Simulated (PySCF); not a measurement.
# SiS (SMILES [Si-]#[S+]): SVWN5/STO-3G

Aim: the energy change on altering one bond length of SiS at SVWN5/STO-3G, from 2 runs. The job is set up through a Python script.

The results are computed with PySCF 2.14.0.

20 further runs of the same task are left out: 7 that didn't finish, 13 set aside as unsound or not needed.

## 1. The structure to begin with

SiS has 2 atoms, charge 0, and is taken as a singlet. As SMILES, `[Si-]#[S+]`. Geometry: the measured bond length.

Bond lengths: Si1–S2 1.929 Å.

## 2. The energy at SVWN5/STO-3G

calc.py reads:

```python
from pyscf import gto, dft

mol = gto.M(
    atom=[
    ('Si', (0.000000, 0.000000, 0.000000)),
    ('S', (0.000000, 0.000000, 1.929321)),
],
    max_memory=1860,
    charge=0,
    basis='sto-3g',
    verbose=4,
)

mf = dft.RKS(mol)
mf.xc = 'svwn'
mf.conv_tol = 1e-10
mf.grids.level = 5
mf.kernel()
if not mf.converged:
    mf = mf.newton().run(mf.mo_coeff, mf.mo_occ)

e_tot = mf.e_tot
print('E(%s) = %.9f' % ('SVWN5', e_tot))
```

Run with:

```bash
OMP_NUM_THREADS=1 python calc.py
```

The log of the run:

```text
PySCF version 2.14.0

[INPUT] num. atoms = 2
[INPUT] num. electrons = 30
[INPUT] charge = 0
[INPUT] spin (= nelec alpha-beta = 2S) = 0
[INPUT] symmetry False subgroup None
[INPUT] Mole.unit = angstrom
[INPUT] Symbol           X                Y                Z      unit          X                Y                Z       unit  Magmom
[INPUT]  1 Si     0.000000000000   0.000000000000   0.000000000000 AA    0.000000000000   0.000000000000   0.000000000000 Bohr   0.0
[INPUT]  2 S      0.000000000000   0.000000000000   1.929321000000 AA    0.000000000000   0.000000000000   3.645888296372 Bohr   0.0

nuclear repulsion = 61.4390737705545
number of shells = 10
number of NR pGTOs = 54
number of NR cGTOs = 18
basis = sto-3g
ecp = {}

******** <class 'pyscf.dft.rks.RKS'> ********
method = RKS
initial guess = minao
damping factor = 0
level_shift factor = 0
DIIS = <class 'pyscf.scf.diis.CDIIS'>
diis_start_cycle = 1
diis_space = 8
diis_damp = 0
SCF conv_tol = 1e-10
SCF conv_tol_grad = None
SCF max_cycles = 50
direct_scf = True
direct_scf_tol = 1e-13
XC library pyscf.dft.libxc version 7.0.0
    S. Lehtola, C. Steigemann, M. J.T. Oliveira, and M. A.L. Marques.,  SoftwareX 7, 1–5 (2018)
XC functionals = svwn
    P. A. M. Dirac.,  Math. Proc. Cambridge Philos. Soc. 26, 376 (1930)
    F. Bloch.,  Z. Phys. 57, 545 (1929)
    S. H. Vosko, L. Wilk, and M. Nusair.,  Can. J. Phys. 58, 1200 (1980)
radial grids:
    Treutler-Ahlrichs [JCP 102, 346 (1995); DOI:10.1063/1.469408] (M4) radial grids

becke partition: Becke, JCP 88, 2547 (1988); DOI:10.1063/1.454033
pruning grids: <function nwchem_prune>
grids dens level: 5
symmetrized grids: False
atomic radii adjust function: <function treutler_atomic_radii_adjust>
small_rho_cutoff = 0
Set gradient conv threshold to 1e-05
Initial guess from minao.
tot grids = 86600
init E= -677.047319204472
  HOMO = -0.238255386065822  LUMO = -0.0413601940509879  gap/eV = 5.35779
cycle= 1 E= -677.183006447307  delta_E= -0.136  |g|= 0.504  |ddm|= 2.12
  HOMO = -0.0522736288295542  LUMO = 0.137632788720309  gap/eV = 5.16762
cycle= 2 E= -674.954465183949  delta_E= 2.23  |g|= 1.95  |ddm|= 4.13
  HOMO = -0.0961233317355683  LUMO = 0.0705663804358096  gap/eV = 4.53586
cycle= 3 E= -677.303773638284  delta_E= -2.35  |g|= 0.193  |ddm|= 3.67
  HOMO = -0.101378148003013  LUMO = 0.0679729203662317  gap/eV = 4.60828
cycle= 4 E= -677.311699284246  delta_E= -0.00793  |g|= 0.137  |ddm|= 0.133
  HOMO = -0.102473955135949  LUMO = 0.0633049507670712  gap/eV = 4.51107
cycle= 5 E= -677.317070507902  delta_E= -0.00537  |g|= 0.0789  |ddm|= 0.0968
  HOMO = -0.102352971239162  LUMO = 0.0624944083633037  gap/eV = 4.48573
cycle= 6 E= -677.319564785894  delta_E= -0.00249  |g|= 0.00825  |ddm|= 0.109
  HOMO = -0.102381212192885  LUMO = 0.0623224507017817  gap/eV = 4.48181
cycle= 7 E= -677.319591868881  delta_E= -2.71e-05  |g|= 0.000629  |ddm|= 0.0134
  HOMO = -0.102378534962443  LUMO = 0.0623312697631669  gap/eV = 4.48198
cycle= 8 E= -677.319592026688  delta_E= -1.58e-07  |g|= 1.9e-05  |ddm|= 0.000925
  HOMO = -0.102378291905884  LUMO = 0.0623316464058883  gap/eV = 4.48199
cycle= 9 E= -677.319592026832  delta_E= -1.44e-10  |g|= 4.36e-07  |ddm|= 2.97e-05
  HOMO = -0.102378292535689  LUMO = 0.0623316442461248  gap/eV = 4.48199
cycle= 10 E= -677.319592026831  delta_E= 3.41e-13  |g|= 2.21e-07  |ddm|= 3.26e-07
  HOMO = -0.102378294579787  LUMO = 0.0623316264044119  gap/eV = 4.48199
Extra cycle  E= -677.319592026831  delta_E= 4.55e-13  |g|= 1.02e-06  |ddm|= 1.87e-06
converged SCF energy = -677.319592026831
E(SVWN5) = -677.319592027
```

Run time: 1.1 s. Hardware: 1 thread of Arm Neoverse V2, shared host; peak memory 0.13 GiB.

## 3. The distorted shape, same level

input.py reads:

```python
from pyscf import gto, dft

molecule = gto.M(
    atom='''
Si     0.000000     0.000000    -1.822979
S      0.000000     0.000000     3.645888
''',
    max_memory=1860,
    basis='sto-3g',
    spin=0,
    unit='bohr',
    verbose=4,
)

mf = dft.RKS(molecule, xc='svwn')
mf.grids.level = 5
mf.conv_tol = 1e-10
mf.kernel()
if not mf.converged:
    mf = mf.newton().run(mf.mo_coeff, mf.mo_occ)

etot = mf.e_tot
print('Final energy', etot)
```

Run with:

```bash
OMP_NUM_THREADS=1 python input.py
```

The log of the run:

```text
PySCF version 2.14.0

[INPUT] num. atoms = 2
[INPUT] num. electrons = 30
[INPUT] charge = 0
[INPUT] spin (= nelec alpha-beta = 2S) = 0
[INPUT] symmetry False subgroup None
[INPUT] Mole.unit = bohr
[INPUT] Symbol           X                Y                Z      unit          X                Y                Z       unit  Magmom
[INPUT]  1 Si     0.000000000000   0.000000000000  -0.964678942786 AA    0.000000000000   0.000000000000  -1.822979000000 Bohr   0.0
[INPUT]  2 S      0.000000000000   0.000000000000   1.929320843167 AA    0.000000000000   0.000000000000   3.645888000000 Bohr   0.0

nuclear repulsion = 40.9591237088048
number of shells = 10
number of NR pGTOs = 54
number of NR cGTOs = 18
basis = sto-3g
ecp = {}

******** <class 'pyscf.dft.rks.RKS'> ********
method = RKS
initial guess = minao
damping factor = 0
level_shift factor = 0
DIIS = <class 'pyscf.scf.diis.CDIIS'>
diis_start_cycle = 1
diis_space = 8
diis_damp = 0
SCF conv_tol = 1e-10
SCF conv_tol_grad = None
SCF max_cycles = 50
direct_scf = True
direct_scf_tol = 1e-13
XC library pyscf.dft.libxc version 7.0.0
    S. Lehtola, C. Steigemann, M. J.T. Oliveira, and M. A.L. Marques.,  SoftwareX 7, 1–5 (2018)
XC functionals = svwn
    P. A. M. Dirac.,  Math. Proc. Cambridge Philos. Soc. 26, 376 (1930)
    F. Bloch.,  Z. Phys. 57, 545 (1929)
    S. H. Vosko, L. Wilk, and M. Nusair.,  Can. J. Phys. 58, 1200 (1980)
radial grids:
    Treutler-Ahlrichs [JCP 102, 346 (1995); DOI:10.1063/1.469408] (M4) radial grids

becke partition: Becke, JCP 88, 2547 (1988); DOI:10.1063/1.454033
pruning grids: <function nwchem_prune>
grids dens level: 5
symmetrized grids: False
atomic radii adjust function: <function treutler_atomic_radii_adjust>
small_rho_cutoff = 0
Set gradient conv threshold to 1e-05
Initial guess from minao.
tot grids = 86600
init E= -676.566462240976
  HOMO = -0.226267003227301  LUMO = -0.0667020841784202  gap/eV = 4.34198
cycle= 1 E= -676.406140790953  delta_E= 0.16  |g|= 0.681  |ddm|= 1.97
  HOMO = 0.0782221530880345  LUMO = 0.477301215346937  gap/eV = 10.85949
cycle= 2 E= -671.90374681414  delta_E=  4.5  |g|= 0.881  |ddm|= 5.71
  HOMO = -0.0571323457116093  LUMO = 0.23950284027791  gap/eV = 8.07185
cycle= 3 E= -676.122012202895  delta_E= -4.22  |g|= 0.531  |ddm|= 5.85
  HOMO = -0.109474961533273  LUMO = 0.140997567224982  gap/eV = 6.81570
cycle= 4 E= -676.256564535375  delta_E= -0.135  |g|= 0.595  |ddm|= 0.494
  HOMO = -0.0318151029646786  LUMO = 0.0581777074020618  gap/eV = 2.44883
cycle= 5 E= -676.652287268741  delta_E= -0.396  |g|= 0.689  |ddm|= 1.05
  HOMO = -0.0631722544273768  LUMO = 0.102307482661364  gap/eV = 4.50293
cycle= 6 E= -672.707851862798  delta_E= 3.94  |g|=  1.7  |ddm|= 5.13
  HOMO = -0.0165469136770948  LUMO = 0.022902051213352  gap/eV = 1.07346
cycle= 7 E= -675.015744639669  delta_E= -2.31  |g|= 2.16  |ddm|= 1.94
  HOMO = -0.0301688834373129  LUMO = 0.0249023928076874  gap/eV = 1.49857
cycle= 8 E= -676.797248780831  delta_E= -1.78  |g|= 0.669  |ddm|= 3.89
  HOMO = -0.0237838762093756  LUMO = 0.018551796759895  gap/eV = 1.15201
cycle= 9 E= -676.976553037995  delta_E= -0.179  |g|= 0.482  |ddm|= 0.535
  HOMO = -0.0174786708885067  LUMO = 0.0136485375790368  gap/eV = 0.84701
cycle= 10 E= -677.095870867913  delta_E= -0.119  |g|= 0.0446  |ddm|= 0.892
  HOMO = -0.0218773248122142  LUMO = 0.0135185119467515  gap/eV = 0.96317
cycle= 11 E= -677.062441166733  delta_E= 0.0334  |g|= 0.285  |ddm|= 0.473
  HOMO = -0.0227223981587509  LUMO = 0.0140885184976218  gap/eV = 1.00168
cycle= 12 E= -677.044763598633  delta_E= 0.0177  |g|= 0.343  |ddm|= 0.11
  HOMO = -0.0206464824196362  LUMO = 0.0125638829023928  gap/eV = 0.90370
cycle= 13 E= -677.086248089632  delta_E= -0.0415  |g|= 0.164  |ddm|= 0.313
  HOMO = -0.0186901918703918  LUMO = 0.0116174621939868  gap/eV = 0.82471
cycle= 14 E= -677.093825183147  delta_E= -0.00758  |g|= 0.0923  |ddm|= 0.374
  HOMO = -0.0192063860747321  LUMO = 0.0118101976270573  gap/eV = 0.84400
cycle= 15 E= -677.096745883611  delta_E= -0.00292  |g|= 0.0116  |ddm|= 0.109
  HOMO = -0.0192989107427802  LUMO = 0.0118476858596719  gap/eV = 0.84754
cycle= 16 E= -677.096794022351  delta_E= -4.81e-05  |g|= 0.00112  |ddm|= 0.0183
  HOMO = -0.0192936834358228  LUMO = 0.0118423184767792  gap/eV = 0.84725
cycle= 17 E= -677.09679447017  delta_E= -4.48e-07  |g|= 2e-05  |ddm|= 0.00149
  HOMO = -0.0192935741133044  LUMO = 0.0118422513350581  gap/eV = 0.84725
cycle= 18 E= -677.096794470312  delta_E= -1.42e-10  |g|= 7.59e-07  |ddm|= 2.52e-05
  HOMO = -0.0192935873498667  LUMO = 0.0118422605393127  gap/eV = 0.84725
cycle= 19 E= -677.096794470309  delta_E= 3.18e-12  |g|= 3.04e-06  |ddm|= 3.17e-06
  HOMO = -0.0192929677650776  LUMO = 0.0118419242336089  gap/eV = 0.84722
Extra cycle  E= -677.096794466967  delta_E= 3.34e-09  |g|= 9.67e-05  |ddm|= 0.000135
SCF not converged.
SCF energy = -677.096794466967

******** <class 'pyscf.soscf.newton_ah.SecondOrderRKS'> ********
method = SecondOrderRKS
initial guess = minao
damping factor = 0
level_shift factor = 0
DIIS = <class 'pyscf.scf.diis.CDIIS'>
diis_start_cycle = 1
diis_space = 8
diis_damp = 0
SCF conv_tol = 1e-10
SCF conv_tol_grad = None
SCF max_cycles = 50
direct_scf = True
direct_scf_tol = 1e-13
XC library pyscf.dft.libxc version 7.0.0
    S. Lehtola, C. Steigemann, M. J.T. Oliveira, and M. A.L. Marques.,  SoftwareX 7, 1–5 (2018)
XC functionals = svwn
    P. A. M. Dirac.,  Math. Proc. Cambridge Philos. Soc. 26, 376 (1930)
    F. Bloch.,  Z. Phys. 57, 545 (1929)
    S. H. Vosko, L. Wilk, and M. Nusair.,  Can. J. Phys. 58, 1200 (1980)
radial grids:
    Treutler-Ahlrichs [JCP 102, 346 (1995); DOI:10.1063/1.469408] (M4) radial grids

becke partition: Becke, JCP 88, 2547 (1988); DOI:10.1063/1.454033
pruning grids: <function nwchem_prune>
grids dens level: 5
symmetrized grids: False
atomic radii adjust function: <function treutler_atomic_radii_adjust>
small_rho_cutoff = 0
******** <class 'pyscf.dft.rks.RKS'> Newton solver flags ********
SCF tol = 1e-10
conv_tol_grad = None
max. SCF cycles = 50
direct_scf = True
direct_scf_tol = 1e-13
max_cycle_inner = 12
max_stepsize = 0.05
ah_start_tol = 1e+09
ah_level_shift = 0
ah_conv_tol = 1e-12
ah_lindep = 1e-14
ah_start_cycle = 1
ah_max_cycle = 40
ah_grad_trust_region = 2.5
kf_interval = 4
kf_trust_region = 5
canonicalization = True
Set conv_tol_grad to 1e-05
  HOMO = -0.0193126087522582  LUMO = 0.0118525761278609  gap/eV = 0.84805
Initial guess E= -677.096794466967  |g|= 9.6688e-05
macro= 0  E= -677.096794470312  delta_E= -3.34444e-09  |g|= 9.6688e-05  1 KF 3 JK
macro= 1  E= -677.096794470312  delta_E= -1.13687e-13  |g|= 1.92383e-06  1 KF 2 JK
Canonicalize SCF orbitals
macro X = 2  E=-677.096794470312  |g|= 1.92383e-06  total 3 KF 8 JK
converged SCF energy = -677.096794470312
Final energy -677.0967944703117
```

It took 1.9 s on 1 thread of Arm Neoverse V2, shared host; peak memory 0.15 GiB.

## 4. Outcome

At SVWN5/STO-3G:

```
                                                          quantity          value
                                         first shape: total energy  -677.31959 Eh
                                        first shape: dipole moment         0.87 D
                                          first shape: HOMO energy       -2.79 eV
                                          first shape: LUMO energy        1.70 eV
                                        first shape: HOMO–LUMO gap        4.48 eV
                                     distorted shape: total energy  -677.09679 Eh
                                    distorted shape: dipole moment         2.69 D
                                      distorted shape: HOMO energy       -0.53 eV
                                      distorted shape: LUMO energy        0.32 eV
                                    distorted shape: HOMO–LUMO gap        0.85 eV
energy change with the Si1–S2 bond stretched from 1.929 to 2.894 Å       6.063 eV
```

With the Si1–S2 bond stretched from 1.929 to 2.894 Å the energy rises by 6.06 eV (585 kJ/mol). The first shape isn't relaxed at this level, so the change isn't measured from a minimum. A restricted reference can't describe the breaking bond well at this length. The minimal basis adds a large error of its own.
